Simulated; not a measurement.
# MgSiH2 (singlet): the correlation ladder at distance Si1–H3 = 2.408 Å, 6-31G

Aim: climb from Hartree-Fock through coupled cluster and multireference methods for MgSiH2 (singlet) at one geometry and basis, and see what each rung misses.

Computed with an electronic-structure code, Gaussian basis. Level: 6-31G, core rule «outside noble gas», up to 10 orbitals frozen.

Plan: UHF; CCSD(T) on RHF; CCSD(T) on UHF; BCCD(T) on RHF; CISD; CCSDT(Q) on RHF; CCSDTQ on RHF; CASSCF and MRCISD+Q, 2 electrons in 2 orbitals; CASSCF and NEVPT2, 2 electrons in 2 orbitals; Full CI.

38 further runs of the same task are left out: 16 for a known fault of the program, 18 that didn't finish, 4 set aside as unsound or not needed. Runs told in other sessions of the task aren't counted.

### Step 1. The system

The geometry derives from a PBE0/def2-TZVP stationary point (not a proven minimum). One bond is set to the value named and the two fragments are kept rigid.

4 atoms, charge 0, spin multiplicity 1.

Atoms are counted from 1 here; the program's logs count them from 0.

Bond lengths: Si1–Mg2 2.671 Å, Mg2–H4 1.719 Å. Angles: Si1–Mg2–H4 177.9°.

In the tables R marks a restricted determinant and U an unrestricted one; 'pair' is the active space of 2 electrons in 2 orbitals; energies count from the table's Hartree-Fock row.

### Step 2. UHF

Input file in.yaml:

```yaml
crystal:
  periodic: [false, false, false]
  atoms:
    - {symbol: Si, position_ang: [0.000000, -0.091983, 1.273730]}
    - {symbol: Mg, position_ang: [0.000000, 0.009794, -1.395222]}
    - {symbol: H, position_ang: [0.000000, 2.316005, 1.266040]}
    - {symbol: H, position_ang: [0.000000, 0.010876, -3.113837]}
basis:
  gaussian: {orbitals: 6-31G}
magnetization: {spin_polarized: true, initial_magnetization: 0}
hamiltonian: {xc: hf}
output: {orbitals: {seedname: orbitals}}
```

Run with:

```
dft run in.yaml --threads 1 --pin off --events-out ev --progress --plain --max-ram 2393MiB
```

Output:

```text
Functional definition: HF
  name "HF"
  cite "Fock, Z. Phys. 61, 126 (1930) doi:10.1007/BF01340294"
  parent pbe
  exchange = exact_x
  correlation = 0
336 factors; integrals over basis functions are off by at most 1.7e-4 eV
mean field evaluation 1: about -13318.5218 eV, gradient 7.6e0 eV
mean field evaluation 2: about -13318.5539 eV, gradient 7.6e0 eV
mean field evaluation 4: about -13319.6292 eV, gradient 8.3e-1 eV
mean field evaluation 8: about -13319.6512 eV, gradient 2.4e-3 eV
mean field evaluation 16: about -13319.9135 eV, gradient 6.0e-1 eV
mean field evaluation 32: about -13320.0846 eV, gradient 1.1e0 eV
mean field evaluation 64: about -13320.0888 eV, gradient 2.9e-1 eV
mean field evaluation 96: about -13319.8692 eV, gradient 6.3e-1 eV
mean field evaluation 128: about -13319.7917 eV, gradient 1.3e0 eV
mean field evaluation 160: about -13317.6640 eV, gradient 4.0e0 eV
mean field evaluation 192: about -13319.2720 eV, gradient 2.6e0 eV
mean field evaluation 224: about -13319.8753 eV, gradient 4.7e-1 eV
mean field evaluation 256: about -13319.7536 eV, gradient 1.8e-1 eV
mean field -13320.10570305 eV, -489.5048558951 hartree, gradient 2.6e-5 eV, S^2 1.142514; 9 other end points of the search recorded, 0 dependent functions left out
reference -13320.10570305 eV, -489.5048558951 hartree; 14, 14 occupied and 16, 16 virtual orbitals, 336 factors
Total energy: -13320.10570305 eV, -489.5048558951 hartree
```

It took 0.84 s on 1 thread of Arm Neoverse V1, shared host.

From the report: ⟨S²⟩ of the determinant 1.143 (pure singlet: 0.00). The determinant of HF (⟨S²⟩ 1.14) is far from a pure spin state, so its energy mixes those of several spin states; that is harmless only where they are near-degenerate.

The unrestricted solution breaks the spin symmetry, so the restricted determinant is unstable here.

### Step 3. CCSD(T) on RHF

Changes to in.yaml since step 2:

```diff
@@ -9,4 +9,3 @@
   gaussian: {orbitals: 6-31G}
-magnetization: {spin_polarized: true, initial_magnetization: 0}
-hamiltonian: {xc: hf}
-output: {orbitals: {seedname: orbitals}}
+magnetization: {spin_polarized: false}
+correlation: {method: ccsd_t, electrons: outside_noble_gas}
```

Same command.

Output (excerpt; [...] marks lines left out):

```text
Functional definition: HF
  name "HF"
  cite "Fock, Z. Phys. 61, 126 (1930) doi:10.1007/BF01340294"
  parent pbe
[...]
336 factors; integrals over basis functions are off by at most 1.7e-4 eV
[...]
mean field -13319.65119634 eV, -489.4881530818 hartree, gradient 9.4e-6 eV, S^2 0.000000; 2 other end points of the search recorded, 0 dependent functions left out; unrestricted orbitals would lower it
determinant -13319.65119634 eV, -489.4881530818 hartree, with singles and doubles -13322.47079562 eV, -489.5917714439 hartree
determinant -13316.94484727 eV, -489.3886965876 hartree, with singles and doubles -13319.82394516 eV, -489.4945014836 hartree
10 core orbitals not correlated: weight in the atoms' cores, before any rotation towards them, 1.000 or more for the frozen orbitals, at most 0.000 for the correlated occupied ones
reference -13319.65119634 eV, -489.4881530818 hartree; 4, 4 occupied and 16, 16 virtual orbitals, 336 factors
second order -1.84219454 eV of doubles, -0.00000000 eV of singles
cycle   1  -2.81923384 eV  change    3.7e-4 eV  update   1.6e-3
[...]
cycle   9  -2.81937395 eV  change    8.0e-6 eV  update   3.2e-6
perturbative correction -0.06734116 eV, -0.0024747419 hartree
Total energy: -13322.53791146 eV, -489.5942379055 hartree
```

It took 0.48 s on 1 thread of Arm Neoverse V1, shared host.

From the report: correlation -2.8867 eV; T1 0.031; largest double amplitude 0.13.

### Step 4. CCSD(T) on UHF

Changes to in.yaml since step 3:

```diff
@@ -9,3 +9,3 @@
   gaussian: {orbitals: 6-31G}
-magnetization: {spin_polarized: false}
+magnetization: {spin_polarized: true, initial_magnetization: 0}
 correlation: {method: ccsd_t, electrons: outside_noble_gas}
```

Launched as before.

Output (excerpt; [...] marks lines left out):

```text
Functional definition: HF
  name "HF"
  cite "Fock, Z. Phys. 61, 126 (1930) doi:10.1007/BF01340294"
  parent pbe
[...]
336 factors; integrals over basis functions are off by at most 1.7e-4 eV
[...]
mean field -13320.10570305 eV, -489.5048558951 hartree, gradient 1.7e-6 eV, S^2 1.142513; 30 other end points of the search recorded, 0 dependent functions left out
determinant -13320.10570305 eV, -489.5048558951 hartree, with singles and doubles -13322.41884210 eV, -489.5898621873 hartree
determinant -13319.75416966 eV, -489.4919372814 hartree, with singles and doubles -13321.98917026 eV, -489.5740720384 hartree
determinant -13319.66476779 eV, -489.4886518234 hartree, with singles and doubles -13322.08410117 eV, -489.5775606851 hartree
determinant -13319.43497148 eV, -489.4802069645 hartree, with singles and doubles -13322.09785388 eV, -489.5780660880 hartree
[...]
determinant -13319.93991501 eV, -489.4987632972 hartree, with singles and doubles -13322.44725787 eV, -489.5909064477 hartree
determinant -13319.93991501 eV, -489.4987632972 hartree, with singles and doubles -13322.46603830 eV, -489.5915966158 hartree
determinant -13319.65119634 eV, -489.4881530818 hartree, with singles and doubles -13322.47075634 eV, -489.5917700006 hartree
determinant -13316.94484726 eV, -489.3886965875 hartree, with singles and doubles -13319.82517700 eV, -489.4945467529 hartree
10 core orbitals not correlated: weight in the atoms' cores, before any rotation towards them, 1.000 or more for the frozen orbitals, at most 0.000 for the correlated occupied ones
reference -13320.10570305 eV, -489.5048558951 hartree; 4, 4 occupied and 16, 16 virtual orbitals, 336 factors
second order -1.24629515 eV of doubles, -0.00000000 eV of singles
cycle   1  -2.35838653 eV  change   -1.8e-7 eV  update   5.8e-6
perturbative correction -0.06224066 eV, -0.0022873019 hartree
Total energy: -13322.52633024 eV, -489.5938123036 hartree
```

It took 5.5 s on 1 thread of Arm Neoverse V1, shared host.

From the report: ⟨S²⟩ of the determinant 1.143 (pure singlet: 0.00); correlation -2.4206 eV; T1 0.126; largest double amplitude 0.19. The determinant of CCSD(T) (⟨S²⟩ 1.14) is far from a pure spin state, so its energy mixes those of several spin states; high orders of coupled cluster remove much of that, low ones don't.

### Step 5. BCCD(T) on RHF

Changes to in.yaml since step 4:

```diff
@@ -9,3 +9,3 @@
   gaussian: {orbitals: 6-31G}
-magnetization: {spin_polarized: true, initial_magnetization: 0}
-correlation: {method: ccsd_t, electrons: outside_noble_gas}
+magnetization: {spin_polarized: false}
+correlation: {method: bccd_t, electrons: outside_noble_gas}
```

Same command.

Output (excerpt; [...] marks lines left out):

```text
Functional definition: HF
  name "HF"
  cite "Fock, Z. Phys. 61, 126 (1930) doi:10.1007/BF01340294"
  parent pbe
[...]
336 factors; integrals over basis functions are off by at most 1.7e-4 eV
[...]
mean field -13319.65119634 eV, -489.4881530818 hartree, gradient 9.4e-6 eV, S^2 0.000000; 2 other end points of the search recorded, 0 dependent functions left out; unrestricted orbitals would lower it
determinant -13319.65119634 eV, -489.4881530818 hartree, with singles and doubles -13322.47079562 eV, -489.5917714439 hartree
determinant -13316.94484727 eV, -489.3886965876 hartree, with singles and doubles -13319.82394516 eV, -489.4945014836 hartree
10 core orbitals not correlated: weight in the atoms' cores, before any rotation towards them, 1.000 or more for the frozen orbitals, at most 0.000 for the correlated occupied ones
reference -13319.65119634 eV, -489.4881530818 hartree; 4, 4 occupied and 16, 16 virtual orbitals, 336 factors
second order -1.84219454 eV of doubles, -0.00000000 eV of singles
cycle   1  -2.82163509 eV  change   -2.0e-3 eV  update   1.8e-2
[...]
cycle  11  -2.81940889 eV  change    3.3e-6 eV  update   2.5e-6
perturbative correction -0.06605568 eV, -0.0024275015 hartree
Total energy: -13322.53666091 eV, -489.5941919489 hartree
```

Run time: 0.54 s. Hardware: 1 thread of Arm Neoverse V1, shared host.

From the report: correlation -2.8855 eV; largest double amplitude 0.16.

### Step 6. CISD

Changes to in.yaml since step 5:

```diff
@@ -9,3 +9,2 @@
   gaussian: {orbitals: 6-31G}
-magnetization: {spin_polarized: false}
-correlation: {method: bccd_t, electrons: outside_noble_gas}
+correlation: {active_space: {ras: {orbitals: [4, 0, 16], electrons: 8, max_holes: 2, max_particles: 2}, fixed_orbitals: true}}
```

Same command.

Output:

```text
Functional definition: HF
  name "HF"
  cite "Fock, Z. Phys. 61, 126 (1930) doi:10.1007/BF01340294"
  parent pbe
  exchange = exact_x
  correlation = 0
336 factors; integrals over basis functions are off by at most 1.7e-4 eV
mean field evaluation 1: about -13318.5218 eV, gradient 1.1e1 eV
mean field evaluation 2: about -13318.5539 eV, gradient 1.1e1 eV
mean field evaluation 4: about -13319.6292 eV, gradient 1.2e0 eV
mean field evaluation 8: about -13319.6512 eV, gradient 3.2e-3 eV
mean field evaluation 16: about -13316.9448 eV, gradient 2.3e-4 eV
mean field -13319.65119634 eV, -489.4881530818 hartree, gradient 9.4e-6 eV, S^2 0.000000; 2 other end points of the search recorded, 0 dependent functions left out
reference -13319.65119634 eV, -489.4881530818 hartree; 14, 14 occupied and 16, 16 virtual orbitals, 336 factors
state -13322.23821541 eV, -489.5832242789 hartree
Total energy: -13322.23821541 eV, -489.5832242789 hartree
```

It took 0.51 s on 1 thread of Arm Neoverse V1, shared host.

From the report: 3,521 determinants.

### Step 7. CCSDT(Q) on RHF

Changes to in.yaml since step 6:

```diff
@@ -9,2 +9,3 @@
   gaussian: {orbitals: 6-31G}
-correlation: {active_space: {ras: {orbitals: [4, 0, 16], electrons: 8, max_holes: 2, max_particles: 2}, fixed_orbitals: true}}
+magnetization: {spin_polarized: false}
+correlation: {method: ccsdt_q, electrons: outside_noble_gas}
```

The command is unchanged.

Output (excerpt; [...] marks lines left out):

```text
Functional definition: HF
  name "HF"
  cite "Fock, Z. Phys. 61, 126 (1930) doi:10.1007/BF01340294"
  parent pbe
[...]
610 factors; integrals over basis functions are off by at most 1.7e-7 eV
[...]
mean field -13319.65132227 eV, -489.4881577095 hartree, gradient 9.4e-6 eV, S^2 0.000000; 2 other end points of the search recorded, 0 dependent functions left out; unrestricted orbitals would lower it
determinant -13319.65132227 eV, -489.4881577095 hartree, with singles and doubles -13322.47092299 eV, -489.5917761247 hartree
determinant -13316.94498349 eV, -489.3887015937 hartree, with singles and doubles -13319.82406955 eV, -489.4945060549 hartree
10 core orbitals not correlated: weight in the atoms' cores, before any rotation towards them, 1.000 or more for the frozen orbitals, at most 0.000 for the correlated occupied ones
reference -13319.65132227 eV, -489.4881577095 hartree; 4, 4 occupied and 16, 16 virtual orbitals, 610 factors
second order -1.84223200 eV of doubles, -0.00000000 eV of singles
cycle   1  -2.37139852 eV  change   -5.3e-1 eV  update   1.0e-1
[...]
cycle  21  -2.90811127 eV  change   -1.9e-8 eV  update   4.3e-7
perturbative correction -0.00641008 eV, -0.0002355662 hartree
Total energy: -13322.56584362 eV, -489.5952643937 hartree
```

Run time: 1.1 s. Hardware: 1 thread of Arm Neoverse V1, shared host.

From the report: correlation -2.9145 eV; T1 0.032; largest double amplitude 0.14.

(Continued in part 2 of 2.)
